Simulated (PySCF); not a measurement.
# diethyl ketone (C5H10O): geometry, NMR shifts, spin-spin couplings and electronic excitations

Wanted: the NMR shifts, spin-spin couplings and electronic excitations of diethyl ketone (C5H10O) (`CCC(=O)CC`), by calculation.

The runs use PySCF 2.14.0, with density-fitted response routines of our own; the level of theory stands in each step. All values are computed, except where a source is named. Atoms are numbered from 0 throughout.

### Step 1. The molecule as given

16 atoms, charge 0, multiplicity 1; geometry from: MMFF94s.

Bonds of the start (Å): C0–C1 1.52, C1–C2 1.52, C2–O3 1.23, C2–C4 1.52, C4–C5 1.52, C0–H6 1.09, C0–H7 1.10, C0–H8 1.10, C1–H9 1.10, C1–H10 1.10, C4–H11 1.10, C4–H12 1.10, C5–H13 1.09, C5–H14 1.10, C5–H15 1.10.

### Step 2. Optimising the geometry at PBE0-D3(BJ)/def2-SVP

Job settings and geometry (Å):

```
{"job": {"xc": "PBE0", "basis": "def2-SVP", "d3": "d3bj", "grid": 1, "kind": "geom"}, "charge": 0, "multiplicity": 1}
C      2.525924    -0.352849     0.214269
C      1.202198    -0.096303    -0.483072
C      0.031643    -0.032082     0.484231
O      0.174100    -0.176537     1.697383
C     -1.326753     0.222621    -0.148131
C     -2.448675     0.274502     0.873120
H      3.340153    -0.391647    -0.515838
H      2.750564     0.439836     0.935576
H      2.506920    -1.304002     0.756528
H      1.006694    -0.898141    -1.202698
H      1.251665     0.855233    -1.022664
H     -1.279093     1.174382    -0.687488
H     -1.524050    -0.578994    -0.867516
H     -3.406808     0.459220     0.377750
H     -2.280430     1.074300     1.601895
H     -2.524052    -0.669541     1.422846
```

**Question.** This job is followed by: GIAO PBE0/pcSseg-1 NMR shielding, non-relativistic, gas phase; B3LYP/pcJ-1 indirect spin-spin coupling, non-relativistic, gas phase; TDDFT B3LYP/def2-SVPD, vertical, gas phase, core orbitals frozen in the response; GIAO wB97X-D/pcSseg-2 NMR shielding, non-relativistic, gas phase. What will the session give for the following? point group; rotational constants (main isotopes); 13C shifts against TMS (PBE0/pcSseg-1, means over atoms taken as alike); 1H shifts against TMS (PBE0/pcSseg-1, means over atoms taken as alike); 17O shifts against H2O (PBE0/pcSseg-1); largest coupling of the table (B3LYP/pcJ-1); lowest singlet (B3LYP/def2-SVPD); brightest single state of those computed; lowest triplet; vertical ionisation energy (ΔSCF); range of the shift of O3.

The runs gave:

| quantity | value |
| --- | --- |
| point group | C2v |
| rotational constants (main isotopes) | 8.98, 1.97, 1.68 GHz |
| 13C shifts against TMS (PBE0/pcSseg-1, means over atoms taken as alike) | 213.5, 37.2, 8.7 ppm |
| 1H shifts against TMS (PBE0/pcSseg-1, means over atoms taken as alike) | 2.23, 1.03 ppm |
| 17O shifts against H2O (PBE0/pcSseg-1) | 659.7 ppm |
| largest coupling of the table (B3LYP/pcJ-1) | 1J(C,H) C0–H6, 134.5 Hz |
| lowest singlet (B3LYP/def2-SVPD) | 4.50 eV (276 nm), f = 0.000 |
| brightest single state of those computed | state 6, 7.84 eV, f = 0.042 |
| lowest triplet | 3.94 eV |
| vertical ionisation energy (ΔSCF) | 9.42 eV |
| range of the shift of O3 | 645.9 to 659.7 ppm |

In words: The most deshielded carbon is C2 (ketone carbonyl carbon), at 213.5 ppm: the double bond to the heteroatom, with no lone-pair donor beside it, deshields it most. At PBE0/pcSseg-1: The largest span, 1342 ppm, is at O3, where the paramagnetic term is -727 ppm. Of the pairs tabulated at B3LYP/pcJ-1, C0–H6 (mean over like pairs) couples most strongly (134.5 Hz; Fermi contact 132.8 Hz). Couplings across rotatable bonds belong to this one conformer; where others are populated, the observed values are averages. The 2 measured couplings differ from the computed sizes by 3.1 Hz on average; vibrational averaging and surroundings are not included. The lowest singlet, at 4.50 eV, is HOMO→LUMO 0.99 and is dark; of the 10 states computed, the strongest absorption comes from state 6 at 7.84 eV. The lowest triplet lies 0.56 eV below the lowest singlet (triplets in Tamm-Dancoff, singlets in full TDDFT). ΔSCF puts the ionisation energy at 9.42 eV, 2.42 eV above −ε(HOMO). The dipole moment, 2.82 D, compares with 2.70 D measured (one conformer here). The polarisability is 2 % below the measured 9.93 Å³.

**Sources of the measured values.**

Muller, Mokrushina, Arlt, J. Chem. Eng. Data 57 (2012) 1231, supporting information reports: dipole moment (phase not stated) 2.7 D.

NIST CCCBDB Release 22 (SRD 101), experimental polarizabilities reports, for the gas: polarisability 9.93 Å³.

Wall-clock times with 16 atoms in the input: PBE0/pcSseg-1 NMR shielding, 21 s; B3LYP/pcJ-1 indirect spin-spin coupling, 49 s; TDDFT B3LYP/def2-SVPD, 66 s; PBE0-D3(BJ)/def2-SVP geometry optimisation, 80 s; wB97X-D/pcSseg-2 NMR shielding, 1.8 min. They ran on one thread (processor not recorded). This isn't a like-for-like benchmark.
